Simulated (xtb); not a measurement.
xtb input (GFN1-xTB):

```bash
xtb mol.xyz --gfn 1 --sp --chrg 0 --uhf 0
```
mol.xyz:
```
7

C     -0.16236090    -1.63160929     0.00472890
C      0.56869988    -0.51929546    -0.00222610
C     -0.00500061     0.78581138    -0.00177715
H     -1.24346061    -1.60018079     0.01115878
H      0.31248639    -2.60293919     0.00410686
H      1.65159121    -0.55725999    -0.00865172
N     -0.44694960     1.85013432    -0.00156684
```

Output:

```
           -------------------------------------------------
          |                Calculation Setup                |
           -------------------------------------------------

           -------------------------------------------------
          |                 G F N 1 - x T B                 |
           -------------------------------------------------

        Reference                      10.1021/acs.jctc.7b00118
      * Hamiltonian:
        H0-scaling (s, p, d)           1.850000    2.250000    2.000000
        zeta-weighting                 0.000000
      * Dispersion:
        s8                             2.400000
        a1                             0.630000
        a2                             5.000000
        s9                             0.000000
      * Repulsion:
        kExp                           1.500000
        rExp                           1.000000
      * Coulomb:
        alpha                          2.000000
        third order                    atomic
        anisotropic                    false
      * Halogen bond correction:
        rad-scale                      1.300000
        damping                        0.440000

          ...................................................
          :                      SETUP                      :
          :.................................................:
          :  # basis functions                  22          :
          :  # atomic orbitals                  22          :
          :  # shells                           14          :
          :  # electrons                        20          :
          :  # halogen bonds                     0          :
          :  max. iterations                   250          :
          :  Hamiltonian                  GFN1-xTB          :
          :  restarted?                      false          :
          :  GBSA solvation                  false          :
          :  PC potential                    false          :
          :  electronic temp.          300.0000000     K    :
          :  accuracy                    1.0000000          :
          :  -> integral cutoff          0.2500000E+02      :
          :  -> integral neglect         0.1000000E-07      :
          :  -> SCF convergence          0.1000000E-05 Eh   :
          :  -> wf. convergence          0.2000000E-04 e    :
          :  Broyden damping             0.4000000          :
          :  net charge                          0          :
          :  unpaired electrons                  0          :
          ...................................................

 iter      E             dE          RMSdq      gap      omega  full diag
   1    -11.2836342 -0.112836E+02  0.887E+00    4.27       0.0  T
   2    -11.2896394 -0.600520E-02  0.533E+00    4.31       1.0  T
   3    -11.2884593  0.118017E-02  0.734E-01    4.32       1.0  T
   4    -11.2906220 -0.216277E-02  0.201E-01    4.31       1.0  T
   5    -11.2906995 -0.774754E-04  0.769E-02    4.32       1.0  T
   6    -11.2907272 -0.276632E-04  0.410E-03    4.32       9.2  T
   7    -11.2907272 -0.462166E-07  0.128E-03    4.32      29.4  T
   8    -11.2907272 -0.355888E-08  0.684E-05    4.32     552.3  T
   9    -11.2907272 -0.706457E-11  0.314E-05    4.32    1205.2  T

   *** convergence criteria satisfied after 9 iterations ***

         #    Occupation            Energy/Eh            Energy/eV
      -------------------------------------------------------------
         1        2.0000           -0.7517305             -20.4556
       ...           ...                  ...                  ...
         4        2.0000           -0.5996859             -16.3183
         5        2.0000           -0.5609374             -15.2639
         6        2.0000           -0.5283698             -14.3777
         7        2.0000           -0.5256975             -14.3050
         8        2.0000           -0.4918412             -13.3837
         9        2.0000           -0.4866635             -13.2428
        10        2.0000           -0.4636204             -12.6158 (HOMO)
        11                         -0.3050355              -8.3004 (LUMO)
        12                         -0.2309750              -6.2852
        13                         -0.1725161              -4.6944
        14                         -0.1292469              -3.5170
        15                         -0.1178866              -3.2079
       ...                                ...                  ...
        22                          1.2870850              35.0234
      -------------------------------------------------------------
                  HL-Gap            0.1585849 Eh            4.3153 eV
             Fermi-level           -0.3843279 Eh          -10.4581 eV

 SCC (total)                   0 d,  0 h,  0 min,  0.006 sec
 SCC setup                      ...        0 min,  0.000 sec (  1.900%)
 Dispersion                     ...        0 min,  0.000 sec (  0.923%)
 classical contributions        ...        0 min,  0.000 sec (  0.394%)
 integral evaluation            ...        0 min,  0.001 sec ( 24.563%)
 iterations                     ...        0 min,  0.002 sec ( 29.393%)
 molecular gradient             ...        0 min,  0.002 sec ( 39.709%)
 printout                       ...        0 min,  0.000 sec (  2.926%)

         :::::::::::::::::::::::::::::::::::::::::::::::::::::
         ::                     SUMMARY                     ::
         :::::::::::::::::::::::::::::::::::::::::::::::::::::
         :: total energy             -11.074010453031 Eh    ::
         :: gradient norm              0.007744080349 Eh/a0 ::
         :: HOMO-LUMO gap              4.315315239078 eV    ::
         ::.................................................::
         :: SCC energy               -11.290727218474 Eh    ::
         :: -> electrostatic           0.014613310607 Eh    ::
         :: repulsion energy           0.218489672262 Eh    ::
         :: dispersion energy         -0.001772906819 Eh    ::
         :: halogen bond corr.         0.000000000000 Eh    ::
         :: add. restraining           0.000000000000 Eh    ::
         :: total charge              -0.000000000000 e     ::
         :::::::::::::::::::::::::::::::::::::::::::::::::::::

           -------------------------------------------------
          |                Property Printout                |
           -------------------------------------------------

    * Orbital Energies and Occupations

         #    Occupation            Energy/Eh            Energy/eV
      -------------------------------------------------------------
         1        2.0000           -0.7517305             -20.4556
         2        2.0000           -0.6775539             -18.4372
         3        2.0000           -0.6366065             -17.3229
         4        2.0000           -0.5996859             -16.3183
         5        2.0000           -0.5609374             -15.2639
         6        2.0000           -0.5283698             -14.3777
         7        2.0000           -0.5256975             -14.3050
         8        2.0000           -0.4918412             -13.3837
         9        2.0000           -0.4866635             -13.2428
        10        2.0000           -0.4636204             -12.6158 (HOMO)
        11                         -0.3050355              -8.3004 (LUMO)
        12                         -0.2309750              -6.2852
        13                         -0.1725161              -4.6944
        14                         -0.1292469              -3.5170
        15                         -0.1178866              -3.2079
        16                         -0.0810927              -2.2066
        17                          0.1144973               3.1156
Note: The following floating-point exceptions are signalling: IEEE_DENORMAL
normal termination of xtb
        18                          0.2311163               6.2890
        19                          0.2999642               8.1624
        20                          0.4561251              12.4118
        21                          0.5309592              14.4481
        22                          1.2870850              35.0234
      -------------------------------------------------------------
                  HL-Gap            0.1585849 Eh            4.3153 eV
             Fermi-level           -0.3843279 Eh          -10.4581 eV

  Mulliken/CM5 charges         n(s)   n(p)   n(d)
     1C    -0.03819 -0.13929   1.055  2.983  0.000
     2C    -0.02510 -0.07790   1.057  2.968  0.000
     3C     0.20685  0.32115   1.067  2.726  0.000
     4H     0.04792  0.10180   0.952  0.000  0.000
     5H     0.04531  0.09826   0.955  0.000  0.000
     6H     0.05450  0.11134   0.945  0.000  0.000
     7N    -0.29129 -0.41536   1.675  3.616  0.000

Wiberg/Mayer (AO) data.
largest (>0.10) Wiberg bond orders for each atom

 ---------------------------------------------------------------------------
     #   Z sym  total        # sym  WBO       # sym  WBO       # sym  WBO
 ---------------------------------------------------------------------------
     1   6 C    3.994 --     2 C    1.900     4 H    0.980     5 H    0.979
                             7 N    0.128
     2   6 C    3.994 --     1 C    1.900     3 C    1.109     6 H    0.954
     3   6 C    3.958 --     7 N    2.818     2 C    1.109
     4   1 H    1.002 --     1 C    0.980
     5   1 H    1.005 --     1 C    0.979
     6   1 H    1.002 --     2 C    0.954
     7   7 N    3.004 --     3 C    2.818     1 C    0.128
 ---------------------------------------------------------------------------

Topologies differ in total number of bonds
Writing topology from bond orders to xtbtopo.mol

 dipole moment from electron density (au)
     X       Y       Z
   0.5089  -1.3917   0.0001  total (Debye):    3.767

           -------------------------------------------------
          | TOTAL ENERGY              -11.074010453031 Eh   |
          | GRADIENT NORM               0.007744080349 Eh/α |
          | HOMO-LUMO GAP               4.315315239078 eV   |
           -------------------------------------------------

------------------------------------------------------------------------
------------------------------------------------------------------------
 total:
 SCF:
```
